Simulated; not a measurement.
### Question
BaTiO$_{3}$ in space group P4mm (No. 99; Ba on 1b, Ti on 1a, O on 2c, O on 1a) is relaxed with DFT-r²SCAN with PAW potentials. What lattice parameters of the conventional cell result?

### Answer
a = 3.973 Å, c = 4.112 Å.

### Question
Give the free coordinates with the occupied sites.

### Answer
In one choice of origin and axes:

```csv
atom,site,symmetry,x,y,z
Ba,1b,4mm,0.5000,0.5000,0.5850
Ti,1a,4mm,0.0000,0.0000,0.1030
O,2c,2mm.,0.0000,0.5000,0.0629
O,1a,4mm,0.0000,0.0000,0.5461
```

### Question
Is it a metal or does it have a gap at this level?

### Answer
A gap of 2.23 eV, indirect.

Measured, for comparison: gap (eV) 3.26 [optical gap; temperature not stated; as given in Jiangang He, Cesare Franchini, Journal of Physics Condensed Matter (2017), arXiv:1706.08159] against 2.23. The calculation is for a static lattice.

The cell was relaxed with r²SCAN under the symmetry of its start. At this level the phase is dynamically unstable (imaginary phonons). The run is not spin-polarised. Scalar-relativistic: spin–orbit coupling is off unless named, which matters more the heavier the elements.

Potentials: the earlier of the program's two PAW sets. The files were generated under PBE; for other functionals the program regenerates the frozen cores, and for LDA and PBEsol the local potential too.
